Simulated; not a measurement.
Task: Nb$_{3}$Sn (A15 (Cr3Si type), Pm-3n) is relaxed with DFT-PBEsol with PAW potentials. What lattice parameters of the conventional cell result?

Result: a = 5.259 Å.

Measured, for comparison: a (Å) 5.289 [temperature not stated; as given in arXiv:2406.00817] against 5.259. The calculation is for a static lattice.

The PBEsol relaxation kept the symmetry of its start; of distortions, only those at the zone centre were tested. No spin polarisation was allowed. Scalar-relativistic: spin–orbit coupling is off unless named, which matters more the heavier the elements.

Potentials: the later of the program's two PAW sets.
